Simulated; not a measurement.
Problem. BaO (rock salt, Fm-3m) is relaxed with plane-wave PAW PBE. What lattice parameters of the conventional cell result?

Solution. a = 5.573 Å.

Problem. Is it a metal or does it have a gap at this level?

Solution. A gap of 2.10 eV, direct.

Measured, for comparison: gap (eV) 4.40 [temperature not stated; as given in arXiv:2211.14644] against 2.10; a (Å) 5.540 [room temperature; 300 K; as given in Juan A. Santana, Jaron T. Krogel, Paul R. C. Kent et al., The Journal of Chemical Physics (2016), arXiv:1608.06321] against 5.573. The calculation is for a static lattice.

The cell was relaxed with PBE under the symmetry of its start; phonons on a q-mesh show no instability. Scalar-relativistic: spin–orbit coupling is off unless named, which matters more the heavier the elements.

Potentials: the later of the program's two PAW sets.
